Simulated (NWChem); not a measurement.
# HF (SMILES F): UPBE-D3(BJ)/x2c-TZVPall-2c (DKH2)

What is the energy change on altering one bond length of HF at UPBE-D3(BJ)/x2c-TZVPall-2c (DKH2)? 

The calculation is run with NWChem 7.3.0.

4 further runs of the same task are left out: 4 set aside as unsound or not needed.

**Measured values to compare with.**

NIST CCCBDB quotes, for the gas: dipole moment 1.82 D.

The results are compared with them further down.

### 1 The structure to begin with

The species is HF (2 atoms), meant as a singlet with charge 0. As SMILES, `F`. Geometry: relaxed at PBE0-D4/def2-TZVP.

Bond lengths: F1–H2 0.920 Å.

### 2 A single-point energy at UPBE-D3(BJ)/x2c-TZVPall-2c (DKH2)

work.xyz

```xyz
2

F     -0.390000     0.144600    -0.196400
H      0.390000    -0.144600     0.196400
```

work.nw

```
start work
memory total 2200 mb
geometry units angstrom noautosym nocenter noautoz
load format xyz work.xyz
end
basis spherical bse
* library x2c-TZVPall-2c
end
relativistic
douglas-kroll dkh
end
dft
xc xpbe96 cpbe96
mult 1
odft
disp vdw 4
grid medium
mulliken
end
task dft energy
```

Started as:

```
$ nwchem work.nw > work.out
```

The log of the run:

```text
[...]
          Wavefunction type:  spin polarized.
          No. of atoms     :     2
          No. of electrons :    10
[...]
          Charge           :     0
          Spin multiplicity:     1
[...]
          AO basis - number of functions:    37
[...]
              XC Information
              --------------
          PerdewBurkeErnzerhof Exchange Functional  1.000
            Perdew 1991 LDA Correlation Functional  1.000 local
           PerdewBurkeErnz. Correlation Functional  1.000 non-local
[...]
 d= 0,ls=0.0,diis     1   -100.4412260109 -1.06D+02  8.80D-03  1.19D-01     1.4
[...]
 d= 0,ls=0.0,diis     6   -100.4796891724 -8.08D-07  7.10D-07  3.58D-09     4.2
[...]
         Total DFT energy =     -100.479689172412
      One electron energy =     -150.586730885972
           Coulomb energy =       55.676586681088
    Exchange-Corr. energy =      -10.746384404052
 Nuclear repulsion energy =        5.176952686031
    Dispersion correction =       -0.000113249507
[...]
      Total Density - Mulliken Population Analysis
     ---------------------------------------------
    Atom       Charge   Shell Charges
 -----------   ------   -------------------------------------------------------
    1 F    9     9.39   0.77  1.20  0.61  0.96  0.39  2.29  2.06  1.09  0.00  0.01  0.00
    2 H    1     0.61   0.25  0.28  0.03  0.06
[...]
      <S2> =     -0.0000 (Exact =     0.0000)
[...]
```

It took 5.1 s on 1 thread of Intel Xeon Platinum 8175M at 2.50GHz (Skylake/Cascade Lake), shared host; peak memory 0.15 GiB.

### 3 The distorted shape, same level

m1.nw

```
START m1
memory stack 880 mb heap 220 mb global 1100 mb

GEOMETRY noautosym nocenter
zmatrix
  F
  H 1 r2
variables
  r2 1.050538
end
END

BASIS spherical bse
* library x2c-TZVPall-2c
END

RELATIVISTIC
douglas-kroll dkh
END

DFT
xc xpbe96 cpbe96
mult 1
odft
disp vdw 4
grid medium
mulliken
print low
END

TASK dft energy
```

Started as:

```
$ nwchem m1.nw > m1.out
```

The log of the run:

```text
[...]
 d= 0,ls=0.0,diis     1   -100.4192663308 -1.05D+02  1.04D-02  1.30D-01     1.5
[...]
 d= 0,ls=0.0,diis     7   -100.4690181763 -7.40D-09  4.31D-07  3.47D-10     4.8
[...]
         Total DFT energy =     -100.469018176340
      One electron energy =     -149.471754999574
           Coulomb energy =       55.159121676624
    Exchange-Corr. energy =      -10.689753462862
 Nuclear repulsion energy =        4.533482121539
    Dispersion correction =       -0.000113512068
[...]
      Total Density - Mulliken Population Analysis
     ---------------------------------------------
    Atom       Charge   Shell Charges
 -----------   ------   -------------------------------------------------------
    1 F    9     9.39   0.77  1.20  0.62  0.97  0.40  2.26  2.04  1.13  0.00  0.01  0.00
    2 H    1     0.61   0.21  0.31  0.04  0.04
[...]
      <S2> =      0.0000 (Exact =     0.0000)
[...]
```

It took 5.7 s on 1 thread of Intel Xeon Platinum 8175M at 2.50GHz (Skylake/Cascade Lake), shared host; peak memory 0.15 GiB.

### 4 Summary of results

Level: UPBE-D3(BJ)/x2c-TZVPall-2c (DKH2).

```
                                                         quantity          value
                                        first shape: total energy  -100.47969 Eh
                                       first shape: dipole moment         1.88 D
                                         first shape: HOMO energy       -9.35 eV
                                         first shape: LUMO energy       -0.10 eV
                                       first shape: HOMO–LUMO gap        9.25 eV
                                   first shape: dispersion energy   -0.30 kJ/mol
                                    distorted shape: total energy  -100.46902 Eh
                               distorted shape: dispersion energy   -0.30 kJ/mol
energy change with the F1–H2 bond stretched from 0.920 to 1.051 Å       0.290 eV
```

**Reading.** With the F1–H2 bond stretched from 0.920 to 1.051 Å the energy rises by 0.29 eV (28.0 kJ/mol). The first shape isn't relaxed at this level, so the change isn't measured from a minimum. The measured dipole moment is 1.82 D (NIST CCCBDB); the computed value is 0.06 D (3 %) too high.
